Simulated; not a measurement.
BaTe, first-principles data

BaTe:
Space group Fm-3m (No. 225); a = 6.9415 Å, b = 6.9415 Å, c = 6.9415 Å, α = 90.00°, β = 90.00°, γ = 90.00°

| atom | site | symmetry | x | y | z |
|---|---|---|---|---|---|
| Ba | 4a | m-3m | 0.0000 | 0.0000 | 0.0000 |
| Te | 4b | m-3m | 0.5000 | 0.5000 | 0.5000 |
(The calculation used a cell of 2 atoms; values per cell refer to that cell.)

Space group Fm-3m (No. 225), rock salt; conventional cell a = 6.9415 Å, b = 6.9415 Å, c = 6.9415 Å, α = 90.00°, β = 90.00°, γ = 90.00°.

Method: the unnamed program at the PBEsol level (PAW). Structure relaxed to zero pressure with the same functional. Other levels are named where they apply.

### Cell and energy

```json
{
 "volume_per_atom": "41.81 Å³",
 "density": "5.26 g/cm³",
 "Formation energy from the elements (no fitted shifts)": "-1.79 eV/atom"
}
```

### Electronic structure

```json
{
 "band_gap": "1.46 eV (indirect)",
 "valence_band_maximum": "at Γ",
 "conduction_band_minimum": "at X (3 equivalent valleys)",
 "smallest_direct_gap_on_the_standard_path": "1.82 eV",
 "electron_effective_mass": "0.26, 0.26, 1.3 mₑ (principal values)",
 "Electron effective mass with spin–orbit coupling": "0.26, 0.26, 1.3 mₑ (principal values)",
 "Hole effective mass, band 1 of 3 at the edge": "1.2 along [100], 1.2 along [110], 0.54 along [111] (mₑ)",
 "Hole effective mass, band 2 of 3 at the edge": "1.2 along [100], 0.42 along [110], 0.54 along [111] (mₑ)",
 "Hole effective mass, band 3 of 3 at the edge": "0.15 along [100], 0.20 along [110], 0.22 along [111] (mₑ)",
 "Hole effective mass with spin–orbit coupling, band 1 of 2 at the edge": "1.1 along [100], 0.59 along [110], 0.47 along [111] (mₑ)",
 "Hole effective mass with spin–orbit coupling, band 2 of 2 at the edge": "0.18 along [100], 0.22 along [110], 0.24 along [111] (mₑ)",
 "HSE06 gap on the PBEsol cell": "2.23 eV",
 "Gap with spin–orbit coupling": "1.19 eV"
}
```

### Mechanics

```json
{
 "Bulk modulus (Birch–Murnaghan fit)": "32.1 GPa",
 "Pressure derivative B′": "4.4",
 "Elastic constants (relaxed ions, GPa)": "C11 = 78.3, C12 = 9.0, C44 = 11.0",
 "mechanical_stability": "stable (all eigenvalues of C positive)",
 "hill_bulk_and_shear_moduli": "32.1 and 17.8 GPa",
 "Young's modulus": "45.1 GPa",
 "Poisson's ratio": "0.27",
 "debye_temperature_from_the_elastic_constants": "176 K"
}
```

### Dielectric response

```json
{
 "Electronic dielectric constant ε∞ (DFPT)": "6.25",
 "Born charges (a third of the trace)": "Ba +2.58, Te -2.58 e"
}
```

Measured values beside these (the calculation is for a static lattice, so differences also hold thermal and zero-point effects unless the basis says static lattice):

| quantity | measured | PBEsol | basis and source |
|---|---|---|---|
| gap (eV) | 3.08 | 1.46 (1.19 with spin–orbit coupling); HSE06 2.23 | optical gap; below room temperature; 113 K; as given in M J Lucero, T M Henderson, G E Scuseria, Journal of Physics Condensed Matter (2012), arXiv:1111.4515 |
| a (Å) | 7.007 | 6.942 | room temperature; as given in M J Lucero, T M Henderson, G E Scuseria, Journal of Physics Condensed Matter (2012), arXiv:1111.4515 |

The cell was relaxed with PBEsol under the symmetry of its start. The references are the lowest solids computed at this level, not always the standard phases. Scalar-relativistic: spin–orbit coupling is off unless named, which matters more the heavier the elements.

Potentials: the later of the program's two PAW sets.
